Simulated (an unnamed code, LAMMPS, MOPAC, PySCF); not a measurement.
## Bulk modulus B0 of zinc-blende GaAs: levels of theory against measurement

Reference value: 76.7 GPa (measured, 0 K value with the zero-point phonon effect removed; as tabulated in Mejia-Rodriguez and Trickey (2018), arXiv:1807.09216).

**Question.** What do BOP GaAs.bop.table, PM7 semi-empirical Hartree-Fock (MOPAC), LDA, PBE, RPBE, PBE-D3(BJ), r²SCAN, PBE0, r²SCANh, Hartree–Fock, MP2, CCSD give, and how far is each from the reference?

**Answer.** 
```tsv
level (code)	value (GPa)	cell (Å³/atom)	error (%)
BOP GaAs.bop.table (LAMMPS)	75.1	22.71	-2.1
PM7 semi-empirical Hartree-Fock (MOPAC)	116	22.42	+51
LDA (unnamed code)	74.3	21.99	-3.1
PBE (unnamed code)	60.3	23.71	-21
RPBE (unnamed code)	54.8	24.44	-29
PBE-D3(BJ) (unnamed code)	67.7	22.85	-11.7
r²SCAN (unnamed code)	72.3	22.75	-5.7
PBE0 (unnamed code)	73.5	22.87	-4.2
r²SCANh (unnamed code)	75.4	22.60	-1.7
Hartree–Fock (unnamed code)	79.5	23.82	+3.7
MP2 (PySCF)	75.6 ± 2	23.12	-1.4
CCSD (PySCF)	72.9 ± 2	23.34	-5.0
```

Once the reference is moved by up to 1.7 % (a margin picked here for doubts on the reference and the settings) and values within 1.7 % count as equal, the nearest can be MP2 (-1.4 %), r²SCANh (-1.7 %), BOP GaAs.bop.table (-2.1 %), LDA (-3.1 %) or Hartree–Fock (+3.7 %). Among them PM7 semi-empirical Hartree-Fock (MOPAC) (+51 %) misses by most. Within 15 %: BOP GaAs.bop.table, LDA, PBE-D3(BJ), r²SCAN, PBE0, r²SCANh, Hartree–Fock, MP2, CCSD.

A ± on a computed value is a rough bar: the spread of its extrapolation, a floor set from checks against published values, or a statistical error. PM7 semi-empirical Hartree-Fock (MOPAC): the method was fitted mainly to molecules. PM7 semi-empirical Hartree-Fock (MOPAC): the run uses a supercell at the zone centre in place of a k mesh. Each level is taken at its own relaxed cell. Cutoffs and k meshes differ between the levels. The unnamed code's density-functional and Hartree–Fock values are scalar-relativistic unless marked +SOC, with PAW data made under PBE.

Empirical potentials (BOP GaAs.bop.table) are fitted to chosen data: where that held the value shown, agreement is built in, and what lay outside the fit can be far off.

Differences are worked out from the printed values.

The unnamed code is a quantum-chemistry and plane-wave program.
